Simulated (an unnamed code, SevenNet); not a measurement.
# How well does each level of theory give the formation enthalpy of zinc-blende AlSb?

Reference value: -0.260 ± 0.005 eV/atom (measured, 298 K, copied from a table, unchecked, not corrected to a static lattice; as tabulated in Wang et al. (2021), doi:10.1038/s41598-021-94550-5).

### Question
What do SevenNet-0, LDA, PBE, r²SCAN, r²SCAN0 give, and how far is each from the reference?

### Answer

| level (code) | value (eV/atom) | difference (eV/atom) |
|---|---|---|
| SevenNet-0 | -0.185 | +0.075 |
| LDA (unnamed code) | -0.151 | +0.109 |
| PBE (unnamed code) | -0.175 | +0.085 |
| r²SCAN (unnamed code) | -0.271 | -0.011 |
| r²SCAN0 (unnamed code) | -0.361 | -0.101 |

Any of these levels can be the nearest once the reference is moved by up to 0.100 eV/atom (a margin picked here for doubts on the reference and the settings, and for temperature and zero-point motion) and values within 0.010 eV/atom count as equal.

The measured value isn't corrected to a static lattice, so vibrations enter the comparison.  Density-functional levels without +SOC have no spin–orbit coupling, which shifts binding energies of heavy elements. PBE, r²SCAN and r²SCAN0: antimony, which serves as a reference, has a cell well above its measured volume. Each level is taken at its own relaxed cell. Cutoffs and k meshes differ between the levels. The unnamed code's density-functional and Hartree–Fock values are scalar-relativistic unless marked +SOC, with PAW data made under PBE.

Machine-learned potentials (SevenNet-0) are trained on DFT data: a solid inside that data is no test of them.

Differences are worked out from the printed values.

The unnamed code is an electronic-structure program.
